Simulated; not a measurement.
MgI₂ (CdI2 type, P-3m1), r²SCAN+D4 (plane waves, PAW), all energies at zero smearing, with the estimated change up to a 700 eV cutoff added, with one set of potentials and settings (totals compare only within such a set). Cell of 3 atoms (1 Mg, 2 I): -16986.443 eV.

```
element                reference phase  E (eV/atom)
-------  -----------------------------  -----------
Mg       P6_3/mmc, 2 atoms in the cell   -1926.4627
I            Cmce, 4 atoms in the cell   -7528.1417
```

Formation energy per atom, worked out: (-16986.443 − 1×(-1926.4627) − 2×(-7528.1417))/3 = -1.232 eV/atom (-119 kJ per mol of atoms), at 0 K, without zero-point energy or fitted corrections.

Measured, for comparison: ΔH_f (eV/atom) -1.27 [room temperature; 298 K; as given in Amanda Wang, Ryan Kingsbury, Matthew McDermott et al., Scientific Reports (2021), doi:10.1038/s41598-021-94550-5] against -1.23. The calculation is for a static lattice.

The r²SCAN+D4 relaxation kept the symmetry of its start; phonons on a q-mesh show no instability. The references are the lowest solids computed at this level, not always the standard phases. Spin–orbit coupling is left out wherever it is not named.

Potentials: the later of the program's two PAW sets.
